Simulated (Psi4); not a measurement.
**wB97X/cc-pVTZ run of ClF (chlorine monofluoride)**

What is the energy change on altering one bond length of ClF (chlorine monofluoride) at wB97X/cc-pVTZ? 

Program for the calculation: Psi4 1.11.

2 further runs of the same task are left out: 1 that didn't finish, 1 set aside as unsound or not needed.

**The experiment to reproduce.**

From NIST CCCBDB, for the gas: dipole moment 0.88 D.

How close the calculation comes is told below.

### Step 1. The system as given

The species is ClF (2 atoms), meant as a singlet with charge 0. As SMILES, `FCl`. The shape is that of a PBE0-D4/def2-TZVP optimisation.

Bond lengths: F1–Cl2 1.620 Å.

### Step 2. A single-point energy at wB97X/cc-pVTZ

File clf.xyz:

```xyz
2
ClF
F      0.000000     0.000000     0.031290
Cl     0.000000     0.000000     1.650960
```

File run.py:

```python
import numpy as np
from ase.calculators.psi4 import Psi4
from ase.io import read

atoms = read('clf.xyz')
calc = Psi4(atoms=atoms, method='wb97x', basis='cc-pVTZ', memory='1600MB', num_threads=1, charge=0, multiplicity=1, label='psi4-calc')
calc.psi4.set_options({'puream': True, 'e_convergence': 1e-09, 'd_convergence': 1e-08, 'scf_type': 'pk', 'dft_radial_points': 99, 'dft_spherical_points': 590})
atoms.calc = calc

print(f'energy: {atoms.get_potential_energy():.6f} eV')
```

Command:

```console
$ python run.py
```

psi4-calc.dat:

```text
[...]
  Running in c1 symmetry.
[...]
  Nuclear repulsion =   49.988030421326577
[...]
  Multiplicity = 1
[...]
  Nalpha       = 13
  Nbeta        = 13
[...]
    Number of basis functions: 64
[...]
   @RKS iter   1:  -559.96571538377646   -2.03830e-01   4.17722e-03 DIIS/ADIIS
[...]
   @RKS iter  10:  -559.98894131562679   -3.63798e-12   5.59488e-09 DIIS
[...]
    Orbital Energies [Eh]
    ---------------------
    Doubly Occupied:
       1A   -101.612194     2A    -24.793229     3A     -9.631641
       4A     -7.400859     5A     -7.381341     6A     -7.381341
       7A     -1.370807     8A     -0.960482     9A     -0.643752
      10A     -0.603970    11A     -0.603970    12A     -0.436565
      13A     -0.436565
[...]
  @RKS Final Energy:  -559.98894131562679
   => Energetics <=
    Nuclear Repulsion Energy =             49.9880304213265774
    One-Electron Energy =                -873.6108309706251021
    Two-Electron Energy =                 292.8085737994274496
    DFT Exchange-Correlation Energy =     -29.1747145657556821
    Empirical Dispersion Energy =           0.0000000000000000
    VV10 Nonlocal Energy =                  0.0000000000000000
    Total Energy =                       -559.9889413156267892
[...]
 Multipole Moments:
 ------------------------------------------------------------------------------------
     Multipole            Electronic (a.u.)      Nuclear  (a.u.)        Total (a.u.)
 ------------------------------------------------------------------------------------
 L = 1.  Multiply by 2.5417464519 to convert [e a0] to [Debye]
 Dipole X            :          0.0000000            0.0000000            0.0000000
 Dipole Y            :          0.0000000            0.0000000            0.0000000
 Dipole Z            :         -0.1034826            0.4680760            0.3645934
 Magnitude           :                                                    0.3645934
[...]
```

Standard output:

```text
energy: -15238.075252 eV
```

Run time: 9.6 s. Hardware: 1 thread of AMD EPYC 7R43 (Zen 3), shared host; peak memory 0.68 GiB.

### Step 3. The distorted shape: energy and gradient at wB97X/cc-pVTZ

File clf.xyz:

```xyz
2
ClF
F      0.000000     0.000000    -0.454640
Cl     0.000000     0.000000     1.650960
```

File calc.py:

```python
import psi4

psi4.set_memory(1600000000)
psi4.set_num_threads(1)
psi4.core.set_output_file('psi4.out', False)

with open('clf.xyz') as f:
    atoms = ''.join(f.readlines()[2:])
molecule = psi4.geometry('0 1\n' + atoms + 'symmetry c1\nno_reorient\nno_com')

options = {'puream': True, 'e_convergence': 1e-09, 'd_convergence': 1e-08, 'scf_type': 'pk', 'dft_radial_points': 99, 'dft_spherical_points': 590}
psi4.set_options(options)

result, w = psi4.gradient("wb97x/cc-pVTZ", molecule=molecule, return_wfn=True)
psi4.oeprop(w, "WIBERG_LOWDIN_INDICES", "MULLIKEN_CHARGES", "DIPOLE", title="WB97X")
print('gradient / Eh bohr^-1')
print(result.np.round(6))
print(f'energy = {w.energy():.10f} Eh')
```

Command:

```console
$ python calc.py
```

psi4.out:

```text
[...]
  Running in c1 symmetry.
[...]
  Nuclear repulsion =   38.451801497202702
[...]
  Multiplicity = 1
[...]
  Nalpha       = 13
  Nbeta        = 13
[...]
    Number of basis functions: 64
[...]
   @RKS iter   1:  -559.89229755306098   -5.30077e-01   4.74268e-03 DIIS/ADIIS
[...]
   @RKS iter  11:  -559.92537690264112   -6.82121e-13   5.70243e-10 DIIS
[...]
    Orbital Energies [Eh]
    ---------------------
    Doubly Occupied:
       1A   -101.640716     2A    -24.781431     3A     -9.657132
       4A     -7.427228     5A     -7.406913     6A     -7.406913
       7A     -1.278075     8A     -0.985681     9A     -0.564518
      10A     -0.540991    11A     -0.540991    12A     -0.478196
      13A     -0.478196
[...]
  @RKS Final Energy:  -559.92537690264112
   => Energetics <=
    Nuclear Repulsion Energy =             38.4518014972027018
    One-Electron Energy =                -850.6217759905644016
    Two-Electron Energy =                 281.3044166458289510
    DFT Exchange-Correlation Energy =     -29.0598190551083952
    Empirical Dispersion Energy =           0.0000000000000000
    VV10 Nonlocal Energy =                  0.0000000000000000
    Total Energy =                       -559.9253769026411192
[...]
  -Total Gradient:
     Atom            X                  Y                   Z
    ------   -----------------  -----------------  -----------------
       1       -0.000000000000     0.000000000000    -0.092982725500
       2       -0.000000000000    -0.000000000000     0.092910334558
[...]
 Multipole Moments:
 ------------------------------------------------------------------------------------
     Multipole            Electronic (a.u.)      Nuclear  (a.u.)        Total (a.u.)
 ------------------------------------------------------------------------------------
 L = 1.  Multiply by 2.5417464519 to convert [e a0] to [Debye]
 Dipole X            :          0.0000000            0.0000000            0.0000000
 Dipole Y            :          0.0000000            0.0000000            0.0000000
 Dipole Z            :        -44.5668773           45.3053524            0.7384751
 Magnitude           :                                                    0.7384751
[...]
  Mulliken Charges: (a.u.)
   Center  Symbol    Alpha    Beta     Spin     Total
       1     F     4.60745  4.60745  0.00000 -0.21491
       2    CL     8.39255  8.39255  0.00000  0.21491
   Total alpha = 13.00000, Total beta = 13.00000, Total charge =  0.00000
  Wiberg Bond Indices using Orthogonal Lowdin Orbitals:
[...]
```

Standard output:

```text
gradient / Eh bohr^-1
[[-0.        0.       -0.092983]
 [-0.       -0.        0.09291 ]]
energy = -559.9253769026 Eh
```

Run time: 22 s. Hardware: 1 thread of AMD EPYC 7R43 (Zen 3), shared host; peak memory 0.63 GiB.

### Step 4. Results

Level: wB97X/cc-pVTZ.

```
                                                          quantity          value
                                         first shape: total energy  -559.98894 Eh
                                        first shape: dipole moment         0.93 D
                                          first shape: HOMO energy      -11.88 eV
                                          first shape: LUMO energy       -0.37 eV
                                        first shape: HOMO–LUMO gap       11.51 eV
                                     distorted shape: total energy  -559.92538 Eh
                                    distorted shape: dipole moment         1.88 D
                                      distorted shape: HOMO energy      -13.01 eV
                                      distorted shape: LUMO energy       -4.45 eV
                                    distorted shape: HOMO–LUMO gap        8.56 eV
                         distorted shape: largest force on an atom     4.781 eV/Å
energy change with the F1–Cl2 bond stretched from 1.620 to 2.106 Å       1.730 eV
```

With the F1–Cl2 bond stretched from 1.620 to 2.106 Å the energy rises by 1.73 eV (40 kcal/mol). The first shape isn't relaxed at this level, so the change isn't measured from a minimum. The measured dipole moment is 0.88 D (NIST CCCBDB); the computed value is 0.05 D (5 %) too high.
